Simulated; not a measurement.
**SiH4+ (doublet): correlated methods under varied settings at distance Si1–H3 = 3.378 Å**

Aim: run SiH4+ (doublet) at one geometry under a spread of methods and options, and see what each costs and gives.

Program: an electronic-structure code, Gaussian basis. Level of theory: the settings change from run to run. These are calculated values, not measurements.

19 further runs of the same task are left out: 14 that didn't finish, 5 set aside as unsound or not needed.

**1. The system**

The geometry derives from a PBE0/def2-TZVP stationary point (not a proven minimum). One bond is set to the value named and the two fragments are kept rigid.

5 atoms, charge 1, spin multiplicity 2.

Atoms are counted from 1 here; the program's logs count them from 0.

Bond lengths: Si1–H2 1.538 Å, Si1–H4 1.538 Å, Si1–H5 1.538 Å. Angles: H2–Si1–H4 90.0°, H2–Si1–H5 180.0°, H4–Si1–H5 90.0°.

**2. CASCI(1,7)/6-31G**

Input file in.yaml:

```yaml
crystal:
  periodic: [false, false, false]
  atoms:
    - {symbol: Si, position_ang: [0.000633, 0.040705, -0.040964]}
    - {symbol: H, position_ang: [-0.010533, 1.131563, 1.042815]}
    - {symbol: H, position_ang: [-0.036367, -2.340162, 2.355072]}
    - {symbol: H, position_ang: [0.017476, 1.124535, -1.131700]}
    - {symbol: H, position_ang: [0.011799, -1.050153, -1.124744]}
basis:
  gaussian: {orbitals: 6-31G}
total_charge: 1
magnetization: {spin_polarized: false, initial_magnetization: 1}
correlation: {active_space: {window: {electrons: 1, orbitals: 7}, fixed_orbitals: true}}
```

Started as:

```bash
$ dft run in.yaml --threads 1 --pin off --events-out ev --progress --plain --max-ram 2393MiB
```

The log of the run:

```text
Functional definition: HF
  name "HF"
  cite "Fock, Z. Phys. 61, 126 (1930) doi:10.1007/BF01340294"
  parent pbe
  exchange = exact_x
  correlation = 0
268 factors; integrals over basis functions are off by at most 2.4e-4 eV
mean field evaluation 1: about -7909.9881 eV, gradient 8.5e0 eV
mean field evaluation 2: about -7909.9885 eV, gradient 8.5e0 eV
mean field evaluation 4: about -7910.9932 eV, gradient 7.8e-1 eV
mean field evaluation 8: about -7911.0072 eV, gradient 3.3e-4 eV
mean field -7911.00724661 eV, -290.7241540396 hartree, gradient 3.9e-7 eV, S^2 0.750000; 0 other end points of the search recorded, 0 dependent functions left out
reference -7911.00724661 eV, -290.7241540396 hartree; 9, 8 occupied and 12, 13 virtual orbitals, 268 factors
state -7911.00724661 eV, -290.7241540396 hartree
Total energy: -7911.00724661 eV, -290.7241540396 hartree
```

Wall time 0.12 s (1 thread of Intel Xeon 6975P-C, shared host).

From the report: 4 determinants; active occupations 1.00, 0.00, 0.00, 0.00, 0.00, 0.00, 0.00. With so small a space the active step adds no correlation: the energy is the mean field's.

**3. CCSD(T) on UHF/6-31G**

Changes to in.yaml since step 2:

```diff
@@ -11,3 +11,5 @@
 total_charge: 1
-magnetization: {spin_polarized: false, initial_magnetization: 1}
-correlation: {active_space: {window: {electrons: 1, orbitals: 7}, fixed_orbitals: true}}
+magnetization: {spin_polarized: true, initial_magnetization: 1}
+hamiltonian: {pseudopotentials: {relativity: none}}
+correlation: {method: ccsd_t, electrons: valence}
+accuracy: high
```

The command is unchanged.

The log of the run (excerpt; [...] marks lines left out):

```text
Functional definition: HF
  name "HF"
  cite "Fock, Z. Phys. 61, 126 (1930) doi:10.1007/BF01340294"
  parent pbe
[...]
465 factors; integrals over basis functions are off by at most 3.1e-9 eV
[...]
mean field -7911.00765596 eV, -290.7241690831 hartree, gradient 2.8e-8 eV, S^2 0.750243; 3 other end points of the search recorded, 0 dependent functions left out
determinant -7911.00765596 eV, -290.7241690831 hartree, with singles and doubles -7913.06513474 eV, -290.7997800335 hartree
determinant -7908.33807111 eV, -290.6260636492 hartree, with singles and doubles -7910.00084277 eV, -290.6871693806 hartree
determinant -7908.21502427 eV, -290.6215417611 hartree, with singles and doubles -7909.80591378 eV, -290.6800058724 hartree
determinant -7908.18594636 eV, -290.6204731676 hartree, with singles and doubles -7909.76253648 eV, -290.6784117862 hartree
5 core orbitals not correlated: weight in the atoms' cores, before any rotation towards them, 1.000 or more for the frozen orbitals, at most 0.000 for the correlated occupied ones
reference -7911.00765596 eV, -290.7241690831 hartree; 4, 3 occupied and 12, 13 virtual orbitals, 465 factors
second order -1.40799064 eV of doubles, -0.00000000 eV of singles
cycle   1  -2.05743973 eV  change    3.9e-5 eV  update   2.5e-4
[...]
cycle  19  -2.05744920 eV  change  -1.4e-10 eV  update  5.2e-10
perturbative correction -0.01930139 eV, -0.0007093129 hartree
Total energy: -7913.08440655 eV, -290.8004882595 hartree
```

It took 0.48 s on 1 thread of Intel Xeon 6975P-C, shared host.

From the report: ⟨S²⟩ of the determinant 0.750 (pure doublet: 0.75); correlation -2.0768 eV; T1 0.008; largest double amplitude 0.10.

**4. CCSD(T) on ROHF/cc-pVDZ**

Changes to in.yaml since step 3:

```diff
@@ -9,7 +9,7 @@
 basis:
-  gaussian: {orbitals: 6-31G}
+  gaussian: {orbitals: cc-pVDZ, point_charges: [{charge: -1.00, position_ang: [3.916, -0.317, 0.084]}]}
 total_charge: 1
-magnetization: {spin_polarized: true, initial_magnetization: 1}
-hamiltonian: {pseudopotentials: {relativity: none}}
-correlation: {method: ccsd_t, electrons: valence}
-accuracy: high
+magnetization: {spin_polarized: false, initial_magnetization: 1}
+correlation: {method: ccsd_t, electrons: outside_noble_gas, diis_vectors: 4}
+scf: {lower_state_search: off}
+output: {forces: true}
```

Same command.

The log of the run (excerpt; [...] marks lines left out):

```text
Functional definition: HF
  name "HF"
  cite "Fock, Z. Phys. 61, 126 (1930) doi:10.1007/BF01340294"
  parent pbe
[...]
355 factors; integrals over basis functions are off by at most 1.2e-3 eV
[...]
mean field -7916.34313797 eV, -290.9202444305 hartree, gradient 2.1e-6 eV, S^2 0.750000; 0 other end points of the search recorded, 0 dependent functions left out
5 core orbitals not correlated: weight in the atoms' cores, before any rotation towards them, 1.000 or more for the frozen orbitals, at most 0.000 for the correlated occupied ones
reference -7916.34313797 eV, -290.9202444305 hartree; 4, 3 occupied and 29, 30 virtual orbitals, 355 factors
second order -2.44717872 eV of doubles, -0.00017746 eV of singles
cycle   1  -2.96725527 eV  change   -5.2e-1 eV  update   5.9e-2
[...]
cycle  13  -3.20072235 eV  change   -1.8e-6 eV  update   2.7e-6
perturbative correction -0.05996167 eV, -0.0022035506 hartree
[...]
Total energy: -7919.60382199 eV, -291.0400723578 hartree
Atom 0 at     0.000633     0.040705    -0.040964 Å, force     1.376139     2.485720    -2.558719 eV/Å
Atom 1 at    -0.010533     1.131563     1.042815 Å, force    -0.110941    -1.582219     0.564501 eV/Å
Atom 2 at    -0.036367    -2.340162     2.355072 Å, force     0.003518     0.002756    -0.002963 eV/Å
Atom 3 at     0.017476     1.124535    -1.131700 Å, force    -0.078865    -0.418871     0.428862 eV/Å
Atom 4 at     0.011799    -1.050153    -1.124744 Å, force    -0.126221    -0.563768     1.578678 eV/Å
Dipole moment:     0.120247    -0.072327     0.059823 e Å
Checks for a lower state left out: starts, cluster_reference, orbital_swaps, neighbouring_geometries, increment
```

It took 0.96 s on 1 thread of Intel Xeon 6975P-C, shared host.

From the report: correlation -3.2607 eV; T1 0.014; largest double amplitude 0.08.

**5. HF/6-31G***

Changes to in.yaml since step 4:

```diff
@@ -9,7 +9,6 @@
 basis:
-  gaussian: {orbitals: cc-pVDZ, point_charges: [{charge: -1.00, position_ang: [3.916, -0.317, 0.084]}]}
+  gaussian: {orbitals: "6-31G*"}
 total_charge: 1
 magnetization: {spin_polarized: false, initial_magnetization: 1}
-correlation: {method: ccsd_t, electrons: outside_noble_gas, diis_vectors: 4}
-scf: {lower_state_search: off}
-output: {forces: true}
+hamiltonian: {xc: hf}
+output: {forces: true, orbitals: {seedname: orbitals}}
```

Launched as before.

The log of the run (excerpt; [...] marks lines left out):

```text
Functional definition: HF
  name "HF"
  cite "Fock, Z. Phys. 61, 126 (1930) doi:10.1007/BF01340294"
  parent pbe
[...]
295 factors; integrals over basis functions are off by at most 9.9e-4 eV
[...]
mean field -7911.93079139 eV, -290.7580936843 hartree, gradient 1.9e-5 eV, S^2 0.750000; 0 other end points of the search recorded, 0 dependent functions left out
[...]
reference -7911.93079139 eV, -290.7580936843 hartree; 9, 8 occupied and 18, 19 virtual orbitals, 295 factors
Total energy: -7911.93079139 eV, -290.7580936843 hartree
Atom 0 at     0.000633     0.040705    -0.040964 Å, force     0.052302     3.365520    -3.386963 eV/Å
Atom 1 at    -0.010533     1.131563     1.042815 Å, force    -0.010438    -2.218631     0.367542 eV/Å
Atom 2 at    -0.036367    -2.340162     2.355072 Å, force     0.000047     0.003016    -0.003035 eV/Å
Atom 3 at     0.017476     1.124535    -1.131700 Å, force    -0.012380    -0.796609     0.801684 eV/Å
Atom 4 at     0.011799    -1.050153    -1.124744 Å, force    -0.029531    -0.353297     2.220772 eV/Å
Dipole moment:    -0.001725    -0.110972     0.111679 e Å
```

Wall time 0.18 s (1 thread of Intel Xeon 6975P-C, shared host).

**6. CCSD(T) on ROHF/cc-pVDZ**

Changes to in.yaml since step 5:

```diff
@@ -9,6 +9,6 @@
 basis:
-  gaussian: {orbitals: "6-31G*"}
+  gaussian: {orbitals: cc-pVDZ}
 total_charge: 1
 magnetization: {spin_polarized: false, initial_magnetization: 1}
-hamiltonian: {xc: hf}
-output: {forces: true, orbitals: {seedname: orbitals}}
+correlation: {method: ccsd_t, electrons: outside_noble_gas}
+accuracy: high
```

Launched as before.

The log of the run (excerpt; [...] marks lines left out):

```text
Functional definition: HF
  name "HF"
  cite "Fock, Z. Phys. 61, 126 (1930) doi:10.1007/BF01340294"
  parent pbe
[...]
799 factors; integrals over basis functions are off by at most 3.8e-9 eV
[...]
mean field -7912.52249196 eV, -290.7798382792 hartree, gradient 3.7e-8 eV, S^2 0.750000; 0 other end points of the search recorded, 0 dependent functions left out
[...]
5 core orbitals not correlated: weight in the atoms' cores, before any rotation towards them, 1.000 or more for the frozen orbitals, at most 0.000 for the correlated occupied ones
reference -7912.52249196 eV, -290.7798382792 hartree; 4, 3 occupied and 29, 30 virtual orbitals, 799 factors
second order -2.45711629 eV of doubles, -0.00018154 eV of singles
cycle   1  -2.97794721 eV  change   -5.2e-1 eV  update   5.9e-2
[...]
cycle  25  -3.21266513 eV  change  -2.3e-10 eV  update  3.7e-10
perturbative correction -0.06137164 eV, -0.0022553660 hartree
Total energy: -7915.79652873 eV, -290.9001569111 hartree
```

It took 1 s on 1 thread of Intel Xeon 6975P-C, shared host.

From the report: correlation -3.2740 eV; T1 0.014; largest double amplitude 0.10.

**7. MP2 on ROHF/6-31G**

Changes to in.yaml since step 6:

```diff
@@ -9,6 +9,6 @@
 basis:
-  gaussian: {orbitals: cc-pVDZ}
+  gaussian: {orbitals: 6-31G}
 total_charge: 1
 magnetization: {spin_polarized: false, initial_magnetization: 1}
-correlation: {method: ccsd_t, electrons: outside_noble_gas}
-accuracy: high
+correlation: {method: mp2, electrons: outside_noble_gas}
+scf: {lower_state_search: light}
```

Launched as before.

The log of the run:

```text
Functional definition: HF
  name "HF"
  cite "Fock, Z. Phys. 61, 126 (1930) doi:10.1007/BF01340294"
  parent pbe
  exchange = exact_x
  correlation = 0
268 factors; integrals over basis functions are off by at most 2.4e-4 eV
mean field evaluation 1: about -7909.9881 eV, gradient 8.5e0 eV
mean field evaluation 2: about -7909.9885 eV, gradient 8.5e0 eV
mean field evaluation 4: about -7910.9932 eV, gradient 7.8e-1 eV
mean field evaluation 8: about -7911.0072 eV, gradient 3.3e-4 eV
mean field -7911.00724661 eV, -290.7241540396 hartree, gradient 3.9e-7 eV, S^2 0.750000; 0 other end points of the search recorded, 0 dependent functions left out
mean field evaluation 16: about -7911.0036 eV, gradient 3.9e-1 eV
5 core orbitals not correlated: weight in the atoms' cores, before any rotation towards them, 1.000 or more for the frozen orbitals, at most 0.000 for the correlated occupied ones
reference -7911.00724661 eV, -290.7241540396 hartree; 4, 3 occupied and 12, 13 virtual orbitals, 268 factors
second order -1.40818260 eV of doubles, -0.00011499 eV of singles
Total energy: -7912.41554421 eV, -290.7759080217 hartree
```

It took 0.12 s on 1 thread of Intel Xeon 6975P-C, shared host.

**8. CCSDT(Q) on ROHF/6-31G**

Changes to in.yaml since step 7:

```diff
@@ -12,3 +12,3 @@
 magnetization: {spin_polarized: false, initial_magnetization: 1}
-correlation: {method: mp2, electrons: outside_noble_gas}
-scf: {lower_state_search: light}
+correlation: {method: ccsdt_q, electrons: outside_noble_gas}
+scf: {lower_state_search: off}
```

Same command.

The log of the run (excerpt; [...] marks lines left out):

```text
Functional definition: HF
  name "HF"
  cite "Fock, Z. Phys. 61, 126 (1930) doi:10.1007/BF01340294"
  parent pbe
[...]
448 factors; integrals over basis functions are off by at most 7.9e-8 eV
[...]
mean field -7911.00730424 eV, -290.7241561574 hartree, gradient 2.9e-6 eV, S^2 0.750000; 0 other end points of the search recorded, 0 dependent functions left out
5 core orbitals not correlated: weight in the atoms' cores, before any rotation towards them, 1.000 or more for the frozen orbitals, at most 0.000 for the correlated occupied ones
reference -7911.00730424 eV, -290.7241561574 hartree; 4, 3 occupied and 12, 13 virtual orbitals, 448 factors
second order -1.40821749 eV of doubles, -0.00011494 eV of singles
cycle   1  -1.81533764 eV  change   -4.1e-1 eV  update   6.0e-2
[...]
cycle  14  -2.08620376 eV  change   -4.8e-7 eV  update   7.9e-7
perturbative correction -0.00106758 eV, -0.0000392328 hartree
Total energy: -7913.09457558 eV, -290.8008619643 hartree
Checks for a lower state left out: stability, starts, cluster_reference, orbital_swaps, neighbouring_geometries, increment
```

Wall time 1.5 s (1 thread of Intel Xeon 6975P-C, shared host).

From the report: correlation -2.0873 eV; T1 0.008; largest double amplitude 0.10.

**9. CASCI(3,4)/def2-SVP**

Changes to in.yaml since step 8:

```diff
@@ -9,6 +9,6 @@
 basis:
-  gaussian: {orbitals: 6-31G}
+  gaussian: {orbitals: def2-SVP}
 total_charge: 1
 magnetization: {spin_polarized: false, initial_magnetization: 1}
-correlation: {method: ccsdt_q, electrons: outside_noble_gas}
+correlation: {active_space: {window: {electrons: 3, orbitals: 4}, fixed_orbitals: true, states: [{multiplicity: 2, weights: [1, 1, 1]}, {multiplicity: 4, weights: [1]}]}}
 scf: {lower_state_search: off}
```

Same command.

The log of the run (excerpt; [...] marks lines left out):

```text
Functional definition: HF
  name "HF"
  cite "Fock, Z. Phys. 61, 126 (1930) doi:10.1007/BF01340294"
  parent pbe
[...]
625 factors; integrals over basis functions are off by at most 2.4e-7 eV
[...]
mean field -7910.01714800 eV, -290.6877685870 hartree, gradient 1.5e-6 eV, S^2 0.750000; 0 other end points of the search recorded, 0 dependent functions left out
reference -7910.01714800 eV, -290.6877685870 hartree; 9, 8 occupied and 29, 30 virtual orbitals, 625 factors
state -7910.06569303 eV, -290.6895525836 hartree
state -7906.31680237 eV, -290.5517833930 hartree
state -7905.69553119 eV, -290.5289520983 hartree
state -7906.28480328 eV, -290.5506074484 hartree
Total energy: -7907.09070747 eV, -290.5802238808 hartree
Checks for a lower state left out: stability, starts, cluster_reference, orbital_swaps, neighbouring_geometries, increment
```

Wall time 0.15 s (1 thread of Intel Xeon 6975P-C, shared host).

From the report: 12 determinants; active occupations (of the averaged states) 1.27, 0.98, 0.75, 0.00.

**10. MP2 on ROHF/6-31G**

Changes to in.yaml since step 9:

```diff
@@ -9,6 +9,5 @@
 basis:
-  gaussian: {orbitals: def2-SVP}
+  gaussian: {orbitals: 6-31G}
 total_charge: 1
 magnetization: {spin_polarized: false, initial_magnetization: 1}
-correlation: {active_space: {window: {electrons: 3, orbitals: 4}, fixed_orbitals: true, states: [{multiplicity: 2, weights: [1, 1, 1]}, {multiplicity: 4, weights: [1]}]}}
-scf: {lower_state_search: off}
+correlation: {method: mp2, electrons: valence}
```

Launched as before.

The log of the run:

```text
Functional definition: HF
  name "HF"
  cite "Fock, Z. Phys. 61, 126 (1930) doi:10.1007/BF01340294"
  parent pbe
  exchange = exact_x
  correlation = 0
268 factors; integrals over basis functions are off by at most 2.4e-4 eV
mean field evaluation 1: about -7909.9881 eV, gradient 8.5e0 eV
mean field evaluation 2: about -7909.9885 eV, gradient 8.5e0 eV
mean field evaluation 4: about -7910.9932 eV, gradient 7.8e-1 eV
mean field evaluation 8: about -7911.0072 eV, gradient 3.3e-4 eV
mean field -7911.00724661 eV, -290.7241540396 hartree, gradient 3.9e-7 eV, S^2 0.750000; 0 other end points of the search recorded, 0 dependent functions left out
mean field evaluation 16: about -7911.0036 eV, gradient 3.9e-1 eV
5 core orbitals not correlated: weight in the atoms' cores, before any rotation towards them, 1.000 or more for the frozen orbitals, at most 0.000 for the correlated occupied ones
reference -7911.00724661 eV, -290.7241540396 hartree; 4, 3 occupied and 12, 13 virtual orbitals, 268 factors
second order -1.40818260 eV of doubles, -0.00011499 eV of singles
Total energy: -7912.41554421 eV, -290.7759080217 hartree
```

It took 0.12 s on 1 thread of Intel Xeon 6975P-C, shared host.

**11. The runs in one table**


| level | correlated | functions | energy (eV) | from FCI (meV) | time |
| --- | --- | --- | --- | --- | --- |
| CASCI(1,7)/6-31G |  | 21 | -7911.0072 | 2087.8 | 0.12 s |
| CCSD(T) on UHF/6-31G | valence | 21 | -7913.0844 |  | 0.48 s |
| CCSD(T) on ROHF/cc-pVDZ (beside a point charge) | outside noble gas | 38 | -7919.6038 |  | 0.96 s |
| HF/6-31G* |  | 27 | -7911.9308 |  | 0.18 s |
| CCSD(T) on ROHF/cc-pVDZ | outside noble gas | 38 | -7915.7965 |  | 1 s |
| MP2 on ROHF/6-31G | outside noble gas | 21 | -7912.4155 | 679.5 | 0.12 s |
| CCSDT(Q) on ROHF/6-31G | outside noble gas | 21 | -7913.0946 | 0.5 | 1.5 s |
| CASCI(3,4)/def2-SVP (mean of several states) |  | 38 | -7907.0907 |  | 0.15 s |
| MP2 on ROHF/6-31G | valence | 21 | -7912.4155 | 679.5 | 0.12 s |

**12. Results**

```
quantity                          value
    runs                              9
quickest       CASCI(1,7)/6-31G, 0.12 s
 slowest  CCSDT(Q) on ROHF/6-31G, 1.5 s
```

In words: Total energies in different bases, with other cores or another treatment of relativity can't be set against each other. CCSDT(Q) on ROHF/6-31G took 13 times as long as CASCI(1,7)/6-31G; the jobs differ in more than the method. Among the correlated runs with a miss given, it spans +0 to +680 meV. Hartree-Fock, CASSCF and CASCI lack dynamic correlation by design.
